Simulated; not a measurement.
CH$_{6}$N$_{2}$O$_{2}$, singlet: at the end structure of a reaction step.

The input file, in.yaml:

```yaml
crystal:
  periodic: [false, false, false]
  atoms:
    - {symbol: H, position_ang: [-0.109564, -1.629185, 0.219977]}
    - {symbol: N, position_ang: [1.312692, -0.082396, -0.308289]}
    - {symbol: C, position_ang: [0.625686, 0.984176, -0.268473]}
    - {symbol: O, position_ang: [1.124941, 2.203439, -0.534141]}
    - {symbol: O, position_ang: [-0.657465, 1.030898, 0.036805]}
    - {symbol: H, position_ang: [-0.978250, 0.084341, 0.226927]}
    - {symbol: N, position_ang: [-1.101422, -1.545460, 0.450353]}
    - {symbol: H, position_ang: [2.270759, 0.124838, -0.564983]}
    - {symbol: H, position_ang: [0.407666, 2.840279, -0.435946]}
    - {symbol: H, position_ang: [-1.255471, -1.911299, 1.380843]}
    - {symbol: H, position_ang: [-1.639274, -2.099531, -0.203172]}
basis:
  gaussian: {orbitals: def2-TZVPP}
hamiltonian: {xc: {name: wB97M-V}}
```

Command:

```bash
dft run in.yaml --threads 4 --pin off --events-out ev --progress --plain --max-ram 9574MiB
```

What the program printed:

```
Functional definition: wB97M-V
  name "wB97M-V"
  cite "Mardirossian & Head-Gordon, J. Chem. Phys. 144, 214110 (2016) doi:10.1063/1.4952647"
  cite "Becke, J. Chem. Phys. 107, 8554 (1997) doi:10.1063/1.475007"
  cite "Vydrov & Van Voorhis, J. Chem. Phys. 133, 244103 (2010) doi:10.1063/1.3521275"
  # Of w^i u^j: cxij and so on, Table III.
  parameter omega = 0.3/bohr
  parameter cx = 0.15
  parameter cx01 = 1.007
  parameter cx10 = 0.259
  parameter css00 = 0.443
  parameter css04 = -1.437
  parameter css10 = -4.535
  parameter css20 = -3.390
  parameter css43 = 4.278
  parameter cos00 = 1.000
  parameter cos10 = 1.358
  parameter cos20 = 2.924
  parameter cos21 = -8.812
  parameter cos60 = -1.390
  parameter cos61 = 9.142
  parameter b = 6.0
  parameter c = 0.01
  gx(w, u) = 1 - cx + cx01*u + cx10*w
  gss(w, u) = css00 + css04*u^4 + css10*w + css20*w^2 + css43*w^4*u^3
  gos(w, u) = cos00 + cos10*w + (cos20 + cos21*u)*w^2 + (cos60 + cos61*u)*w^6
  exchange = spin_sum(e_x_unif_sr(omega)*gx(b97_w, b97_u_x)) + cx*exact_x_sr(omega) + exact_x_lr(omega)
  correlation = spin_sum(e_c_pw_mod_same_spin*gss(b97_w, b97_u_same))
      + integral(e_c_pw_mod_opposite_spin*gos(b97_w_opposite, b97_u_opposite)) + vv10(b, c)
1146 factors; their error is unknown
279 factors; integrals over basis functions are off by at most 7.4e-6 eV
mean field evaluation 1: about -8201.4762 eV, gradient 7.2e1 eV
mean field evaluation 2: about -8203.1009 eV, gradient 6.6e1 eV
mean field evaluation 4: about -8210.2851 eV, gradient 2.7e0 eV
mean field evaluation 8: about -8210.3050 eV, gradient 5.6e-2 eV
mean field evaluation 16: about -8210.3090 eV, gradient 1.4e-4 eV
mean field -8210.30903619 eV, -301.7232919328 hartree, gradient 1.7e-5 eV, S^2 0.000000; 0 other end points of the search recorded, 0 dependent functions left out
reference -8210.30907874 eV, -301.7232934963 hartree; 21, 21 occupied and 218, 218 virtual orbitals, 1146 factors
Total energy: -8210.30907874 eV, -301.7232934963 hartree
```

The run took about 4.1 s on 4 CPU threads of a Oxide Virtual Turin-like (shared host).
